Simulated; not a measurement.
**B₂H₂ (singlet): correlated methods under varied settings at distance B1–H3 = 1.329 Å**

What do other methods and options give for B₂H₂ (singlet) at this geometry, and how long do they take?

The runs use an electronic-structure code, Gaussian basis; the settings change from run to run.

18 further runs of the same task are left out: 17 that didn't finish, 1 set aside as unsound or not needed.

## 1. The geometry

The geometry derives from a PBE0/def2-TZVP stationary point (not a proven minimum). One bond is set to the value named and the two fragments are kept rigid.

4 atoms, charge 0, spin multiplicity 1.

Atoms are counted from 1 here; the program's logs count them from 0.

Bond lengths: B1–B2 1.762 Å, B1–H3 1.329 Å, B1–H4 1.199 Å. Angles: B2–B1–H3 121.3°, B2–B1–H4 121.3°, H3–B1–H4 117.3°.

## 2. CCSD on RHF/pcseg-2

Contents of in.yaml:

```yaml
crystal:
  periodic: [false, false, false]
  atoms:
    - {symbol: B, position_ang: [0.000000, -0.004738, 0.750016]}
    - {symbol: B, position_ang: [0.000000, -0.004738, -1.012448]}
    - {symbol: H, position_ang: [0.000000, 1.130363, 1.441236]}
    - {symbol: H, position_ang: [0.000000, -1.028723, 1.373572]}
basis:
  gaussian: {orbitals: pcseg-2, point_charges: [{charge: -0.50, position_ang: [3.091, -0.484, -0.174]}]}
magnetization: {spin_polarized: false}
correlation: {method: ccsd, electrons: outside_noble_gas, diis_vectors: 1}
```

Run with:

```
dft run in.yaml --threads 1 --pin off --events-out ev --progress --plain --max-ram 2393MiB
```

The program printed (excerpt; [...] marks lines left out):

```text
Functional definition: HF
  name "HF"
  cite "Fock, Z. Phys. 61, 126 (1930) doi:10.1007/BF01340294"
  parent pbe
[...]
513 factors; integrals over basis functions are off by at most 1.1e-3 eV
[...]
mean field -1370.55900700 eV, -50.3671145088 hartree, gradient 2.8e-6 eV, S^2 0.000000; 2 other end points of the search recorded, 0 dependent functions left out; unrestricted orbitals would lower it
[...]
determinant -1370.55900700 eV, -50.3671145088 hartree, with singles and doubles -1376.00691900 eV, -50.5673215821 hartree
determinant -1367.19122293 eV, -50.2433507273 hartree, with singles and doubles -1373.25180916 eV, -50.4660731632 hartree
2 core orbitals not correlated: weight in the atoms' cores, before any rotation towards them, 1.000 or more for the frozen orbitals, at most 0.000 for the correlated occupied ones
reference -1370.55900700 eV, -50.3671145088 hartree; 4, 4 occupied and 82, 82 virtual orbitals, 513 factors
second order -4.24585447 eV of doubles, -0.00000000 eV of singles
cycle   1  -5.28686464 eV  change   -2.9e-1 eV  update   2.3e-2
[...]
cycle  17  -5.30385482 eV  change   -3.1e-6 eV  update   7.3e-6
Total energy: -1375.86286182 eV, -50.5620275784 hartree
```

It took 3.7 s on 1 thread of Arm Neoverse N1, shared host.

From the report: correlation -5.3039 eV; T1 0.013; largest double amplitude 0.09.

## 3. CASCI(2,3)/6-31G

Contents of in.yaml:

```yaml
crystal:
  periodic: [false, false, false]
  atoms:
    - {symbol: B, position_ang: [0.000000, -0.004738, 0.750016]}
    - {symbol: B, position_ang: [0.000000, -0.004738, -1.012448]}
    - {symbol: H, position_ang: [0.000000, 1.130363, 1.441236]}
    - {symbol: H, position_ang: [0.000000, -1.028723, 1.373572]}
basis:
  gaussian: {orbitals: 6-31G, fitting: {mean_field: def2-universal-jkfit}}
correlation: {active_space: {window: {electrons: 2, orbitals: 3}, fixed_orbitals: true, states: [{multiplicity: 1, weights: [0.5, 1]}]}}
```

The command is unchanged.

The program printed:

```text
Functional definition: HF
  name "HF"
  cite "Fock, Z. Phys. 61, 126 (1930) doi:10.1007/BF01340294"
  parent pbe
  exchange = exact_x
  correlation = 0
186 factors; integrals over basis functions are off by at most 8.1e-2 eV
mean field evaluation 1: about -1368.7072 eV, gradient 1.0e1 eV
mean field evaluation 2: about -1369.2826 eV, gradient 3.2e0 eV
mean field evaluation 4: about -1369.3552 eV, gradient 8.9e-2 eV
mean field evaluation 8: about -1366.4312 eV, gradient 4.9e0 eV
mean field evaluation 16: about -1366.3524 eV, gradient 6.2e0 eV
mean field evaluation 32: about -1366.5723 eV, gradient 2.4e-1 eV
mean field -1369.35530944 eV, -50.3228794394 hartree, gradient 1.2e-6 eV, S^2 0.000000; 4 other end points of the search recorded, 0 dependent functions left out
reference -1369.35530944 eV, -50.3228794394 hartree; 6, 6 occupied and 16, 16 virtual orbitals, 186 factors
state -1369.50275922 eV, -50.3282981191 hartree
state -1368.08590090 eV, -50.2762295361 hartree
Total energy: -1368.55818701 eV, -50.2935857304 hartree
```

Run time: 0.18 s. Hardware: 1 thread of Arm Neoverse N1, shared host.

From the report: 5 determinants; active occupations (of the averaged states) 1.32, 0.67, 0.01.

## 4. MRCISD+Q(2,4)/6-31G

Contents of in.yaml:

```yaml
crystal:
  periodic: [false, false, false]
  atoms:
    - {symbol: B, position_ang: [0.000000, -0.004738, 0.750016]}
    - {symbol: B, position_ang: [0.000000, -0.004738, -1.012448]}
    - {symbol: H, position_ang: [0.000000, 1.130363, 1.441236]}
    - {symbol: H, position_ang: [0.000000, -1.028723, 1.373572]}
basis:
  gaussian: {orbitals: 6-31G}
correlation: {method: fic_mrcisd_q, electrons: valence, active_space: {window: {electrons: 2, orbitals: 4}}}
```

Same command.

The program printed (excerpt; [...] marks lines left out):

```text
Functional definition: HF
  name "HF"
  cite "Fock, Z. Phys. 61, 126 (1930) doi:10.1007/BF01340294"
  parent pbe
[...]
316 factors; integrals over basis functions are off by at most 3.1e-4 eV
[...]
mean field -1369.35523627 eV, -50.3228767507 hartree, gradient 2.8e-6 eV, S^2 0.000000; 4 other end points of the search recorded, 0 dependent functions left out; unrestricted orbitals would lower it
reference -1369.35523627 eV, -50.3228767507 hartree; 6, 6 occupied and 16, 16 virtual orbitals, 316 factors
state -1370.36128779 eV, -50.3598484620 hartree
contracted CI cycle   1: correlation 0.00000000 eV, 0.0000000000 hartree, residual 1.04e1 eV
contracted CI cycle   2: correlation -2.12825258 eV, -0.0782118398 hartree, residual 1.66e0 eV
contracted CI cycle   3: correlation -2.20340927 eV, -0.0809737972 hartree, residual 5.51e-1 eV
contracted CI cycle   4: correlation -2.21224493 eV, -0.0812985016 hartree, residual 2.30e-1 eV
contracted CI cycle   5: correlation -2.21442052 eV, -0.0813784532 hartree, residual 1.42e-1 eV
contracted CI cycle   6: correlation -2.21515963 eV, -0.0814056151 hartree, residual 8.14e-2 eV
contracted CI cycle   7: correlation -2.21538844 eV, -0.0814140236 hartree, residual 4.30e-2 eV
contracted CI cycle   8: correlation -2.21544517 eV, -0.0814161082 hartree, residual 1.77e-2 eV
contracted CI cycle   9: correlation -2.21545477 eV, -0.0814164611 hartree, residual 7.50e-3 eV
contracted CI cycle  10: correlation -2.21545633 eV, -0.0814165184 hartree, residual 2.62e-3 eV
contracted CI cycle  11: correlation -2.21545653 eV, -0.0814165257 hartree, residual 8.66e-4 eV
state -1370.36128779 eV, -50.3598484620 hartree; corrected -1372.69818689 eV, -50.4457279200 hartree
Total energy: -1372.69818689 eV, -50.4457279200 hartree
```

Wall time 1.1 s (1 thread of Arm Neoverse N1, shared host).

From the report: 10 determinants; active occupations 1.86, 0.07, 0.06, 0.01.

## 5. CASSCF(8,6)/6-31G

in.yaml, as its differences from that of step 4:

```diff
@@ -9,2 +9,2 @@
   gaussian: {orbitals: 6-31G}
-correlation: {method: fic_mrcisd_q, electrons: valence, active_space: {window: {electrons: 2, orbitals: 4}}}
+correlation: {active_space: {window: {electrons: 8, orbitals: 6}}}
```

Launched as before.

The program printed:

```text
Functional definition: HF
  name "HF"
  cite "Fock, Z. Phys. 61, 126 (1930) doi:10.1007/BF01340294"
  parent pbe
  exchange = exact_x
  correlation = 0
316 factors; integrals over basis functions are off by at most 3.1e-4 eV
mean field evaluation 1: about -1368.7109 eV, gradient 1.0e1 eV
mean field evaluation 2: about -1368.7067 eV, gradient 1.0e1 eV
mean field evaluation 4: about -1369.3540 eV, gradient 4.2e-1 eV
mean field evaluation 8: about -1369.3552 eV, gradient 2.2e-4 eV
mean field evaluation 16: about -1366.5728 eV, gradient 3.1e-5 eV
mean field evaluation 32: about -1366.8155 eV, gradient 1.7e0 eV
mean field -1369.35523627 eV, -50.3228767507 hartree, gradient 2.8e-6 eV, S^2 0.000000; 4 other end points of the search recorded, 0 dependent functions left out
reference -1369.35523627 eV, -50.3228767507 hartree; 6, 6 occupied and 16, 16 virtual orbitals, 316 factors
state -1370.28479961 eV, -50.3570375732 hartree
Total energy: -1370.28479961 eV, -50.3570375732 hartree
```

Wall time 0.82 s (1 thread of Arm Neoverse N1, shared host).

From the report: 225 determinants; active occupations 2.00, 2.00, 2.00, 1.86, 0.08, 0.07.

## 6. NEVPT4(SD)(4,4)/6-31G

in.yaml, as its differences from that of step 5:

```diff
@@ -9,2 +9,3 @@
   gaussian: {orbitals: 6-31G}
-correlation: {active_space: {window: {electrons: 8, orbitals: 6}}}
+correlation: {method: fic_nevpt4_sd, electrons: outside_noble_gas, active_space: {window: {electrons: 4, orbitals: 4}, states: [{multiplicity: 1, weights: [0.5, 1]}, {multiplicity: 3, weights: [1]}], root: 1}}
+accuracy: high
```

Launched as before.

The program printed (excerpt; [...] marks lines left out):

```text
Functional definition: HF
  name "HF"
  cite "Fock, Z. Phys. 61, 126 (1930) doi:10.1007/BF01340294"
  parent pbe
[...]
537 factors; integrals over basis functions are off by at most 3.2e-9 eV
[...]
mean field -1369.35522499 eV, -50.3228763359 hartree, gradient 2.5e-8 eV, S^2 0.000000; 4 other end points of the search recorded, 0 dependent functions left out; unrestricted orbitals would lower it
reference -1369.35522499 eV, -50.3228763359 hartree; 6, 6 occupied and 16, 16 virtual orbitals, 537 factors
state -1369.77024278 eV, -50.3381279587 hartree
state -1369.13477231 eV, -50.3147748497 hartree
state -1369.77024278 eV, -50.3381279587 hartree; corrected -1372.52840010 eV, -50.4394883705 hartree
state -1369.13477231 eV, -50.3147748497 hartree; corrected -1371.81100063 eV, -50.4131244262 hartree
state -1370.58748356 eV, -50.3681610031 hartree
state -1370.58748356 eV, -50.3681610031 hartree; corrected -1373.03872439 eV, -50.4582424424 hartree
state -1369.90505554 eV, -50.3430822361 hartree
state -1369.05387971 eV, -50.3118021012 hartree
state -1369.90505554 eV, -50.3430822361 hartree; corrected -1372.48921722 eV, -50.4380484264 hartree
state -1369.05387971 eV, -50.3118021012 hartree; corrected -1371.74722979 eV, -50.4107808913 hartree
state -1370.49766019 eV, -50.3648600554 hartree
state -1370.49766019 eV, -50.3648600554 hartree; corrected -1372.98081201 eV, -50.4561142017 hartree
state -1369.77024278 eV, -50.3381279587 hartree; corrected -1372.52840010 eV, -50.4394883705 hartree
state -1369.13477231 eV, -50.3147748497 hartree; corrected -1371.81100063 eV, -50.4131244262 hartree
state -1370.58748356 eV, -50.3681610031 hartree; corrected -1373.03872439 eV, -50.4582424424 hartree
Total energy: -1371.81100063 eV, -50.4131244262 hartree
```

It took 1.6 s on 1 thread of Arm Neoverse N1, shared host.

From the report: 18 determinants; active occupations (of the averaged states) 1.97, 1.18, 0.82, 0.03.

## 7. BCCD(T) on RHF/6-31++G**

Contents of in.yaml:

```yaml
crystal:
  periodic: [false, false, false]
  atoms:
    - {symbol: B, position_ang: [0.000000, -0.004738, 0.750016]}
    - {symbol: B, position_ang: [0.000000, -0.004738, -1.012448]}
    - {symbol: H, position_ang: [0.000000, 1.130363, 1.441236]}
    - {symbol: H, position_ang: [0.000000, -1.028723, 1.373572]}
basis:
  gaussian: {orbitals: "6-31++G**"}
magnetization: {spin_polarized: false}
hamiltonian: {pseudopotentials: {relativity: scalar}}
correlation: {method: bccd_t, electrons: valence}
accuracy: high
scf: {lower_state_search: off}
```

Same command.

The program printed (excerpt; [...] marks lines left out):

```text
Functional definition: HF
  name "HF"
  cite "Fock, Z. Phys. 61, 126 (1930) doi:10.1007/BF01340294"
  parent pbe
[...]
992 factors; integrals over basis functions are off by at most 3.2e-9 eV
[...]
mean field -1370.41278297 eV, -50.3617408751 hartree, gradient 5.6e-8 eV, S^2 0.000000; 0 other end points of the search recorded, 0 dependent functions left out
2 core orbitals not correlated: weight in the atoms' cores, before any rotation towards them, 1.000 or more for the frozen orbitals, at most 0.000 for the correlated occupied ones
reference -1370.41278297 eV, -50.3617408751 hartree; 4, 4 occupied and 44, 44 virtual orbitals, 992 factors
second order -3.63720555 eV of doubles, -0.00000000 eV of singles
cycle   1  -4.33271461 eV  change   -7.0e-1 eV  update   7.5e-2
[...]
cycle  31  -4.70512425 eV  change   2.3e-10 eV  update  4.0e-10
perturbative correction -0.12303037 eV, -0.0045212826 hartree
Total energy: -1375.24093759 eV, -50.5391722846 hartree
Relativity: scalar
Checks for a lower state left out: stability, starts, cluster_reference, orbital_swaps, neighbouring_geometries, increment
```

Wall time 2.9 s (1 thread of Arm Neoverse N1, shared host).

From the report: correlation -4.8282 eV; largest double amplitude 0.08.

## 8. All runs side by side


| level | correlated | functions | energy (eV) | from FCI (meV) | time |
| --- | --- | --- | --- | --- | --- |
| CCSD on RHF/pcseg-2 (beside a point charge) | outside noble gas | 88 | -1375.8629 |  | 3.7 s |
| CASCI(2,3)/6-31G (mean of several states) |  | 22 | -1368.5582 |  | 0.18 s |
| MRCISD+Q(2,4)/6-31G | valence | 22 | -1372.6982 |  | 1.1 s |
| CASSCF(8,6)/6-31G |  | 22 | -1370.2848 | 2424.4 | 0.82 s |
| NEVPT4(SD)(4,4)/6-31G (excited root 1 of an average) | outside noble gas | 22 | -1371.8110 |  | 1.6 s |
| BCCD(T) on RHF/6-31++G** (relativity set) | valence | 50 | -1375.2409 |  | 2.9 s |

## 9. Outcome

| quantity | value |
| --- | --- |
| runs | 6 |
| quickest | CASCI(2,3)/6-31G (mean of several states), 0.18 s |
| slowest | CCSD on RHF/pcseg-2 (beside a point charge), 3.7 s |

**Reading.** Total energies in different bases, with other cores or another treatment of relativity can't be set against each other. CCSD on RHF/pcseg-2 (beside a point charge) took 21 times as long as CASCI(2,3)/6-31G (mean of several states); the jobs differ in more than the method. Hartree-Fock, CASSCF and CASCI lack dynamic correlation by design.
